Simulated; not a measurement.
**SiH4 (triplet): correlated methods under varied settings at distance Si1–H2 = 4.124 Å**

Aim: run SiH4 (triplet) at one geometry under a spread of methods and options, and see what each costs and gives.

Program: an electronic-structure code, Gaussian basis. Level of theory: the settings change from run to run. These are calculated values, not measurements.

19 further runs of the same task are left out: 12 that didn't finish, 7 set aside as unsound or not needed.

## Step 1: What is computed

The geometry derives from a PBE0/def2-TZVP stationary point (not a proven minimum). One bond is set to the value named and the two fragments are kept rigid.

5 atoms, charge 0, spin multiplicity 3.

Atoms are counted from 1 here; the program's logs count them from 0.

Bond lengths: Si1–H3 1.529 Å, Si1–H4 1.529 Å, Si1–H5 1.529 Å. Angles: H3–Si1–H4 180.0°, H3–Si1–H5 90.0°, H4–Si1–H5 90.0°.

## Step 2: MRCISD+Q(relaxed)(6,4)/6-31G

File in.yaml:

```yaml
crystal:
  periodic: [false, false, false]
  atoms:
    - {symbol: Si, position_ang: [0.000614, -0.057778, -0.057377]}
    - {symbol: H, position_ang: [-0.030465, 2.868384, 2.848477]}
    - {symbol: H, position_ang: [-0.015883, -1.135410, 1.027610]}
    - {symbol: H, position_ang: [0.017111, 1.019854, -1.142364]}
    - {symbol: H, position_ang: [0.012139, -1.142885, -1.134953]}
basis:
  gaussian: {orbitals: 6-31G, fitting: {mean_field: def2-universal-jkfit}}
magnetization: {spin_polarized: false, initial_magnetization: 2}
correlation: {method: fic_mrcisd_q_relaxed, electrons: outside_noble_gas, active_space: {window: {electrons: 6, orbitals: 4}}}
accuracy: high
```

On the command line:

```
> dft run in.yaml --threads 1 --pin off --events-out ev --progress --plain --max-ram 2393MiB
```

What it wrote:

```text
Functional definition: HF
  name "HF"
  cite "Fock, Z. Phys. 61, 126 (1930) doi:10.1007/BF01340294"
  parent pbe
  exchange = exact_x
  correlation = 0
200 factors; integrals over basis functions are off by at most 2.0e-1 eV
mean field evaluation 1: about -7917.7995 eV, gradient 8.6e0 eV
mean field evaluation 2: about -7918.3294 eV, gradient 2.1e0 eV
mean field evaluation 4: about -7918.3713 eV, gradient 2.8e-1 eV
mean field evaluation 8: about -7918.2475 eV, gradient 1.9e0 eV
mean field -7918.37223369 eV, -290.9948123226 hartree, gradient 3.9e-8 eV, S^2 2.000000; 2 other end points of the search recorded, 0 dependent functions left out
reference -7918.37223369 eV, -290.9948123226 hartree; 10, 8 occupied and 11, 13 virtual orbitals, 200 factors
state -7918.37223369 eV, -290.9948123226 hartree
contracted CI cycle   1: correlation 0.00000000 eV, 0.0000000000 hartree, residual 9.05e0 eV
contracted CI cycle   2: correlation -2.05097991 eV, -0.0753721214 hartree, residual 1.88e0 eV
contracted CI cycle   3: correlation -2.17281747 eV, -0.0798495691 hartree, residual 4.89e-1 eV
contracted CI cycle   4: correlation -2.18019238 eV, -0.0801205923 hartree, residual 1.42e-1 eV
contracted CI cycle   5: correlation -2.18085846 eV, -0.0801450702 hartree, residual 5.79e-2 eV
contracted CI cycle   6: correlation -2.18095051 eV, -0.0801484528 hartree, residual 2.55e-2 eV
contracted CI cycle   7: correlation -2.18097321 eV, -0.0801492870 hartree, residual 1.05e-2 eV
contracted CI cycle   8: correlation -2.18097630 eV, -0.0801494006 hartree, residual 3.64e-3 eV
contracted CI cycle   9: correlation -2.18097661 eV, -0.0801494120 hartree, residual 1.08e-3 eV
contracted CI cycle  10: correlation -2.18097663 eV, -0.0801494129 hartree, residual 3.36e-4 eV
contracted CI cycle  11: correlation -2.18097663 eV, -0.0801494130 hartree, residual 1.20e-4 eV
contracted CI cycle  12: correlation -2.18097663 eV, -0.0801494130 hartree, residual 3.92e-5 eV
contracted CI cycle  13: correlation -2.18097663 eV, -0.0801494130 hartree, residual 1.47e-5 eV
contracted CI cycle  14: correlation -2.18097663 eV, -0.0801494130 hartree, residual 5.47e-6 eV
contracted CI cycle  15: correlation -2.18097663 eV, -0.0801494130 hartree, residual 2.00e-6 eV
contracted CI cycle  16: correlation -2.18097663 eV, -0.0801494130 hartree, residual 5.80e-7 eV
state -7918.37223369 eV, -290.9948123226 hartree; corrected -7920.72724066 eV, -291.0813572325 hartree
WARN: 2 active orbitals are nearly empty or full. The corrections depend on them more than the energy does, and are more stable in an active space without them
Total energy: -7920.72724066 eV, -291.0813572325 hartree
```

Run time: 0.54 s. Hardware: 1 thread of Arm Neoverse V1, shared host.

From the report: 4 determinants; active occupations 2.00, 2.00, 1.00, 1.00. The report marks this result as in doubt.

## Step 3: CASSCF(2,9)/6-31G

Edit in.yaml of step 2 so:

```diff
@@ -9,5 +9,6 @@
 basis:
-  gaussian: {orbitals: 6-31G, fitting: {mean_field: def2-universal-jkfit}}
+  gaussian: {orbitals: 6-31G}
 magnetization: {spin_polarized: false, initial_magnetization: 2}
-correlation: {method: fic_mrcisd_q_relaxed, electrons: outside_noble_gas, active_space: {window: {electrons: 6, orbitals: 4}}}
+correlation: {active_space: {window: {electrons: 2, orbitals: 9}, states: [{multiplicity: 3, weights: [1, 1, 1, 0.5]}]}}
 accuracy: high
+scf: {lower_state_search: off}
```

The command is unchanged.

What it wrote:

```text
Functional definition: HF
  name "HF"
  cite "Fock, Z. Phys. 61, 126 (1930) doi:10.1007/BF01340294"
  parent pbe
  exchange = exact_x
  correlation = 0
these checks for a lower state are left out or cut short: stability, starts, cluster_reference, orbital_swaps, neighbouring_geometries, increment
458 factors; integrals over basis functions are off by at most 5.4e-9 eV
mean field evaluation 1: about -7917.7974 eV, gradient 8.6e0 eV
mean field evaluation 2: about -7917.7993 eV, gradient 8.6e0 eV
mean field evaluation 4: about -7918.3531 eV, gradient 1.1e0 eV
mean field evaluation 8: about -7918.3721 eV, gradient 1.6e-3 eV
mean field -7918.37212984 eV, -290.9948085064 hartree, gradient 1.6e-8 eV, S^2 2.000000; 0 other end points of the search recorded, 0 dependent functions left out
reference -7918.37212984 eV, -290.9948085064 hartree; 10, 8 occupied and 11, 13 virtual orbitals, 458 factors
state -7918.33046931 eV, -290.9932775101 hartree
state -7916.85122618 eV, -290.9389163277 hartree
state -7911.40191027 eV, -290.7386576615 hartree
state -7909.66465314 eV, -290.6748146397 hartree
Total energy: -7914.69026638 eV, -290.8595025198 hartree
Checks for a lower state left out: stability, starts, cluster_reference, orbital_swaps, neighbouring_geometries, increment
```

It took 0.48 s on 1 thread of Arm Neoverse V1, shared host.

From the report: 81 determinants; active occupations (of the averaged states) 1.00, 0.29, 0.29, 0.29, 0.14, 0.00, 0.00, 0.00, 0.00.

## Step 4: BCCD on ROHF/6-31G

Edit in.yaml of step 3 so:

```diff
@@ -11,4 +11,3 @@
 magnetization: {spin_polarized: false, initial_magnetization: 2}
-correlation: {active_space: {window: {electrons: 2, orbitals: 9}, states: [{multiplicity: 3, weights: [1, 1, 1, 0.5]}]}}
-accuracy: high
-scf: {lower_state_search: off}
+correlation: {method: bccd, electrons: valence}
+output: {forces: true}
```

Launched as before.

What it wrote:

```text
Functional definition: HF
  name "HF"
  cite "Fock, Z. Phys. 61, 126 (1930) doi:10.1007/BF01340294"
  parent pbe
  exchange = exact_x
  correlation = 0
269 factors; integrals over basis functions are off by at most 2.1e-4 eV
mean field evaluation 1: about -7917.7979 eV, gradient 8.6e0 eV
mean field evaluation 2: about -7917.7993 eV, gradient 8.6e0 eV
mean field evaluation 4: about -7918.3530 eV, gradient 1.1e0 eV
mean field evaluation 8: about -7918.3720 eV, gradient 1.6e-3 eV
mean field evaluation 16: about -7917.5440 eV, gradient 4.0e0 eV
mean field evaluation 32: about -7916.8963 eV, gradient 1.8e-3 eV
mean field -7918.37204579 eV, -290.9948054176 hartree, gradient 3.6e-6 eV, S^2 2.000000; 3 other end points of the search recorded, 0 dependent functions left out
determinant -7918.37204579 eV, -290.9948054176 hartree, with singles and doubles -7920.65101712 eV, -291.0785560690 hartree
determinant -7916.89627021 eV, -290.9405716652 hartree, with singles and doubles -7918.87065462 eV, -291.0131289540 hartree
5 core orbitals not correlated: weight in the atoms' cores, before any rotation towards them, 1.000 or more for the frozen orbitals, at most 0.000 for the correlated occupied ones
reference -7918.37204579 eV, -290.9948054176 hartree; 5, 3 occupied and 11, 13 virtual orbitals, 269 factors
second order -1.49286512 eV of doubles, -0.04035374 eV of singles
cycle   1  -2.28204340 eV  change   -3.1e-3 eV  update   5.2e-3
cycle   2  -2.28013848 eV  change    1.9e-3 eV  update   3.0e-3
cycle   3  -2.27880977 eV  change    1.3e-3 eV  update   1.6e-3
cycle   4  -2.27856370 eV  change    2.5e-4 eV  update   5.6e-4
cycle   5  -2.27842091 eV  change    1.4e-4 eV  update   1.9e-4
cycle   6  -2.27834594 eV  change    7.5e-5 eV  update   7.2e-5
cycle   7  -2.27830939 eV  change    3.7e-5 eV  update   3.1e-5
cycle   8  -2.27828744 eV  change    2.2e-5 eV  update   1.4e-5
cycle   9  -2.27827795 eV  change    9.5e-6 eV  update   5.3e-6
cycle  10  -2.27827605 eV  change    1.9e-6 eV  update   1.7e-6
cycle  11  -2.27827563 eV  change    4.3e-7 eV  update   5.2e-7
the calculation of the forces begins
Total energy: -7920.65032142 eV, -291.0785305026 hartree
Atom 0 at     0.000614    -0.057778    -0.057377 Å, force     0.019628    -1.848026    -1.835200 eV/Å
Atom 1 at    -0.030465     2.868384     2.848477 Å, force     0.000001    -0.000136    -0.000135 eV/Å
Atom 2 at    -0.015883    -1.135410     1.027610 Å, force    -0.008095     1.196963     0.832492 eV/Å
Atom 3 at     0.017111     1.019854    -1.142364 Å, force    -0.013548     0.840779     1.191107 eV/Å
Atom 4 at     0.012139    -1.142885    -1.134953 Å, force     0.002014    -0.189579    -0.188263 eV/Å
Dipole moment:    -0.001868     0.175883     0.174663 e Å
```

It took 0.57 s on 1 thread of Arm Neoverse V1, shared host.

From the report: correlation -2.2783 eV; largest double amplitude 0.08.

## Step 5: CCSD(T)/def2-SVP

Edit in.yaml of step 4 so:

```diff
@@ -9,5 +9,5 @@
 basis:
-  gaussian: {orbitals: 6-31G}
+  gaussian: {orbitals: def2-SVP}
 magnetization: {spin_polarized: false, initial_magnetization: 2}
-correlation: {method: bccd, electrons: valence}
-output: {forces: true}
+hamiltonian: {xc: {name: PBE}}
+correlation: {method: ccsd_t, electrons: all}
```

Launched as before.

What it wrote:

```text
Functional definition: PBE
  name "PBE"
  cite "Perdew, Burke & Ernzerhof, Phys. Rev. Lett. 77, 3865 (1996) doi:10.1103/PhysRevLett.77.3865"
  parent pbe
  parameter kappa = 0.804
  parameter beta = 0.06672455060314922
  exchange = pbe_x(kappa = kappa, mu = beta*pi^2/3)
  correlation = pbe_c(beta = beta)
375 factors; integrals over basis functions are off by at most 1.3e-3 eV
mean field evaluation 1: about -7928.8822 eV, gradient 1.3e1 eV
mean field evaluation 2: about -7928.8803 eV, gradient 1.3e1 eV
mean field evaluation 4: about -7929.5706 eV, gradient 3.5e0 eV
mean field evaluation 8: about -7929.5706 eV, gradient 3.5e0 eV
mean field evaluation 16: about -7929.8219 eV, gradient 1.5e-6 eV
mean field evaluation 32: about -7928.5550 eV, gradient 1.6e-1 eV
mean field -7929.82189854 eV, -291.4155797451 hartree, gradient 1.6e-6 eV, S^2 2.000000; 3 other end points of the search recorded, 0 dependent functions left out
mean field evaluation 64: about -7913.9778 eV, gradient 2.2e-4 eV
reference -7916.93056511 eV, -290.9418319795 hartree; 10, 8 occupied and 28, 30 virtual orbitals, 375 factors
second order -3.23375722 eV of doubles, -0.29227242 eV of singles
cycle   1  -3.97210089 eV  change   -4.5e-1 eV  update   5.6e-2
cycle   2  -4.16602570 eV  change   -1.9e-1 eV  update   2.3e-2
cycle   3  -4.18469405 eV  change   -1.9e-2 eV  update   8.0e-3
cycle   4  -4.18713367 eV  change   -2.4e-3 eV  update   4.0e-3
cycle   5  -4.18731519 eV  change   -1.8e-4 eV  update   1.7e-3
cycle   6  -4.18734116 eV  change   -2.6e-5 eV  update   4.3e-4
cycle   7  -4.18754722 eV  change   -2.1e-4 eV  update   1.5e-4
cycle   8  -4.18759005 eV  change   -4.3e-5 eV  update   7.6e-5
cycle   9  -4.18757192 eV  change    1.8e-5 eV  update   4.1e-5
cycle  10  -4.18757659 eV  change   -4.7e-6 eV  update   1.8e-5
perturbative correction -0.10273169 eV, -0.0037753199 hartree
Total energy: -7921.22087338 eV, -291.0994979005 hartree
```

Wall time 2.9 s (1 thread of Arm Neoverse V1, shared host).

From the report: correlation -4.2903 eV; T1 0.019; largest double amplitude 0.07. The orbitals are Kohn-Sham ones, so correlation energy and T1 don't compare with those on Hartree-Fock orbitals.

## Step 6: CASSCF(2,8)/6-31G

Edit in.yaml of step 5 so:

```diff
@@ -9,5 +9,5 @@
 basis:
-  gaussian: {orbitals: def2-SVP}
+  gaussian: {orbitals: 6-31G}
 magnetization: {spin_polarized: false, initial_magnetization: 2}
-hamiltonian: {xc: {name: PBE}}
-correlation: {method: ccsd_t, electrons: all}
+correlation: {active_space: {window: {electrons: 2, orbitals: 8}, states: [{multiplicity: 3, weights: [1, 0.5]}], root: 1}}
+output: {forces: true}
```

Launched as before.

What it wrote:

```text
Functional definition: HF
  name "HF"
  cite "Fock, Z. Phys. 61, 126 (1930) doi:10.1007/BF01340294"
  parent pbe
  exchange = exact_x
  correlation = 0
447 factors; integrals over basis functions are off by at most 2.9e-8 eV
mean field evaluation 1: about -7917.7976 eV, gradient 8.6e0 eV
mean field evaluation 2: about -7917.7993 eV, gradient 8.6e0 eV
mean field evaluation 4: about -7918.3531 eV, gradient 1.1e0 eV
mean field evaluation 8: about -7918.3721 eV, gradient 1.6e-3 eV
mean field evaluation 16: about -7918.3608 eV, gradient 4.7e-1 eV
mean field -7918.37212984 eV, -290.9948085063 hartree, gradient 3.6e-6 eV, S^2 2.000000; 2 other end points of the search recorded, 0 dependent functions left out
reference -7918.37212984 eV, -290.9948085063 hartree; 10, 8 occupied and 11, 13 virtual orbitals, 447 factors
state -7918.36343344 eV, -290.9944889194 hartree
state -7916.85782895 eV, -290.9391589751 hartree
the calculation of the forces begins
Total energy: -7916.85782895 eV, -290.9391589751 hartree
Atom 0 at     0.000614    -0.057778    -0.057377 Å, force     0.002528    -0.237992    -0.236340 eV/Å
Atom 1 at    -0.030465     2.868384     2.848477 Å, force    -0.000289     0.027181     0.026992 eV/Å
Atom 2 at    -0.015883    -1.135410     1.027610 Å, force    -0.015624    -0.813929     1.063533 eV/Å
Atom 3 at     0.017111     1.019854    -1.142364 Å, force     0.013032     1.057992    -0.821163 eV/Å
Atom 4 at     0.012139    -1.142885    -1.134953 Å, force     0.000353    -0.033252    -0.033022 eV/Å
Dipole moment:     0.000170    -0.016035    -0.015923 e Å
```

It took 4.5 s on 1 thread of Arm Neoverse V1, shared host.

From the report: 64 determinants; active occupations (of the averaged states) 1.00, 0.67, 0.33, 0.00, 0.00, 0.00, 0.00, 0.00.

## Step 7: CCSD(T) on ROHF/def2-TZVP

Edit in.yaml of step 6 so:

```diff
@@ -9,5 +9,5 @@
 basis:
-  gaussian: {orbitals: 6-31G}
+  gaussian: {orbitals: def2-TZVP}
 magnetization: {spin_polarized: false, initial_magnetization: 2}
-correlation: {active_space: {window: {electrons: 2, orbitals: 8}, states: [{multiplicity: 3, weights: [1, 0.5]}], root: 1}}
+correlation: {method: ccsd_t, electrons: valence}
 output: {forces: true}
```

The command is unchanged.

What it wrote:

```text
Functional definition: HF
  name "HF"
  cite "Fock, Z. Phys. 61, 126 (1930) doi:10.1007/BF01340294"
  parent pbe
  exchange = exact_x
  correlation = 0
418 factors; integrals over basis functions are off by at most 1.6e-3 eV
mean field evaluation 1: about -7919.0044 eV, gradient 1.1e1 eV
mean field evaluation 2: about -7919.0095 eV, gradient 1.1e1 eV
mean field evaluation 4: about -7919.9442 eV, gradient 1.3e0 eV
mean field evaluation 8: about -7919.9667 eV, gradient 6.8e-4 eV
mean field evaluation 16: about -7919.9355 eV, gradient 1.3e0 eV
mean field evaluation 32: about -7919.6517 eV, gradient 1.9e0 eV
mean field evaluation 64: about -7919.1170 eV, gradient 1.2e-4 eV
mean field evaluation 96: about -7919.0981 eV, gradient 1.3e0 eV
mean field -7919.96669029 eV, -291.0534075218 hartree, gradient 2.7e-6 eV, S^2 2.000000; 6 other end points of the search recorded, 0 dependent functions left out
mean field evaluation 128: about -7920.1304 eV, gradient 2.1e-1 eV
mean field evaluation 160: about -7920.1294 eV, gradient 2.5e-1 eV
determinant -7919.96669029 eV, -291.0534075218 hartree, with singles and doubles -7924.19379640 eV, -291.2087508062 hartree
determinant -7919.11701972 eV, -291.0221827042 hartree, with singles and doubles -7923.09846817 eV, -291.1684982363 hartree
5 core orbitals not correlated: weight in the atoms' cores, before any rotation towards them, 1.000 or more for the frozen orbitals, at most 0.000 for the correlated occupied ones
reference -7919.96669029 eV, -291.0534075218 hartree; 5, 3 occupied and 51, 53 virtual orbitals, 418 factors
second order -3.28055615 eV of doubles, -0.06290584 eV of singles
cycle   1  -4.15454377 eV  change   -2.0e-1 eV  update   1.7e-2
cycle   2  -4.16113268 eV  change   -6.6e-3 eV  update   3.4e-3
cycle   3  -4.16271595 eV  change   -1.6e-3 eV  update   1.2e-3
cycle   4  -4.16311128 eV  change   -4.0e-4 eV  update   3.7e-4
cycle   5  -4.16313368 eV  change   -2.2e-5 eV  update   1.8e-4
cycle   6  -4.16315206 eV  change   -1.8e-5 eV  update   6.8e-5
cycle   7  -4.16316818 eV  change   -1.6e-5 eV  update   2.5e-5
cycle   8  -4.16316870 eV  change   -5.1e-7 eV  update   9.3e-6
cycle   9  -4.16316617 eV  change    2.5e-6 eV  update   3.8e-6
cycle  10  -4.16316525 eV  change    9.2e-7 eV  update   1.9e-6
cycle  11  -4.16316513 eV  change    1.2e-7 eV  update   1.1e-6
cycle  12  -4.16316513 eV  change   7.1e-10 eV  update   6.2e-7
cycle  13  -4.16316520 eV  change   -6.8e-8 eV  update   2.6e-7
cycle  14  -4.16316517 eV  change    3.1e-8 eV  update   1.2e-7
cycle  15  -4.16316517 eV  change   -2.3e-9 eV  update   6.1e-8
perturbative correction -0.12994070 eV, -0.0047752327 hartree
the calculation of the forces begins
Total energy: -7924.25979616 eV, -291.2111762527 hartree
Atom 0 at     0.000614    -0.057778    -0.057377 Å, force     0.025552    -2.405737    -2.389040 eV/Å
Atom 1 at    -0.030465     2.868384     2.848477 Å, force     0.000009    -0.000890    -0.000884 eV/Å
Atom 2 at    -0.015883    -1.135410     1.027610 Å, force    -0.002620     1.607746     0.481618 eV/Å
Atom 3 at     0.017111     1.019854    -1.142364 Å, force    -0.019689     0.492712     1.604263 eV/Å
Atom 4 at     0.012139    -1.142885    -1.134953 Å, force    -0.003252     0.306168     0.304043 eV/Å
Dipole moment:    -0.001771     0.166711     0.165554 e Å
```

Run time: 6.5 s. Hardware: 1 thread of Arm Neoverse V1, shared host.

From the report: correlation -4.2931 eV; T1 0.025; largest double amplitude 0.06.

## Step 8: All runs side by side

Where basis and cores are those of an earlier FCI/6-31G run (-7920.6847 eV), and the state is the same kind, the miss against it is given. † marks a result that the program doubts.

```csv
level,correlated,functions,energy (eV),from FCI (meV),time
"MRCISD+Q(relaxed)(6,4)/6-31G †",outside noble gas,21,-7920.7272,-42.5,0.54 s
"CASSCF(2,9)/6-31G (mean of several states)",,21,-7914.6903,,0.48 s
BCCD on ROHF/6-31G,valence,21,-7920.6503,34.4,0.57 s
CCSD(T)/def2-SVP (on PBE orbitals),all,38,-7921.2209,,2.9 s
"CASSCF(2,8)/6-31G (excited root 1 of an average)",,21,-7916.8578,,4.5 s
CCSD(T) on ROHF/def2-TZVP,valence,61,-7924.2598,,6.5 s
```

## Step 9: What came out

| quantity | value |
| --- | --- |
| runs | 6 |
| quickest | CASSCF(2,9)/6-31G (mean of several states), 0.48 s |
| slowest | CCSD(T) on ROHF/def2-TZVP, 6.5 s |

Total energies in different bases, with other cores or another treatment of relativity can't be set against each other. CCSD(T) on ROHF/def2-TZVP took 14 times as long as CASSCF(2,9)/6-31G (mean of several states); the jobs differ in more than the method. Among the correlated runs with a miss given, it spans -43 to +34 meV.
